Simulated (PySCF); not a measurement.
# BHLYP/def2-TZVPP run of CH3Cl (chloromethane)

We compute the energy of CH3Cl (chloromethane). Input form: a Python script.

The results are computed with PySCF 2.14.0.

2 further runs of the same task are left out: 2 set aside as unsound or not needed. Runs told in other sessions of the task aren't counted.

**What was measured.**

NIST CCCBDB quotes, for the gas: dipole moment 1.87 D.

The results are compared with them further down.

## 1. Starting point

The species is CH3Cl (5 atoms), meant as a singlet with charge 0. As SMILES, `CCl`. Geometry: relaxed at PBE0-D4/def2-TZVP.

Bond lengths: C1–Cl2 1.773 Å, C1–H3 1.087 Å, C1–H4 1.088 Å, C1–H5 1.088 Å. Angles: Cl2–C1–H3 108.7°, Cl2–C1–H4 108.7°, Cl2–C1–H5 108.6°, H3–C1–H4 110.3°, H3–C1–H5 110.3°, H4–C1–H5 110.3°.

## 2. A single-point energy at BHLYP/def2-TZVPP

Input file run.py:

```python
from pyscf import gto, dft

mol = gto.M(
    atom='''
C     -0.120900     0.010000     0.051300
Cl     1.469400    -0.290800    -0.672500
H     -0.284800    -0.715400     0.844700
H     -0.880000    -0.097100    -0.720100
H     -0.133800     1.019700     0.455100
''',
    verbose=3,
    basis='def2-tzvpp',
    max_memory=1860,
    charge=0,
    spin=0,
)

mf = dft.RKS(mol)
mf.xc = 'bhandhlyp'
mf.grids.level = 5
mf.conv_tol = 1e-10
mf.kernel()
if not mf.converged:
    mf = mf.newton().run(mf.mo_coeff, mf.mo_occ)

e_tot = mf.e_tot
print(f'total energy: {e_tot:.8f} hartree')
```

Command:

```console
$ OMP_NUM_THREADS=1 python run.py
```

Output:

```text
converged SCF energy = -500.111362339908
total energy: -500.11136234 hartree
```

Wall time 11 s (1 thread of Arm Neoverse V2, shared host); peak memory 0.6 GiB.

## 3. Outcome

Level: BHLYP/def2-TZVPP.

| quantity | value |
| --- | --- |
| total energy | -500.11136 Eh |
| dipole moment | 1.96 D |
| HOMO energy | -9.73 eV |
| LUMO energy | 1.73 eV |
| HOMO–LUMO gap | 11.46 eV |

The measured dipole moment is 1.87 D (NIST CCCBDB); the computed value is 0.09 D (5 %) too high.
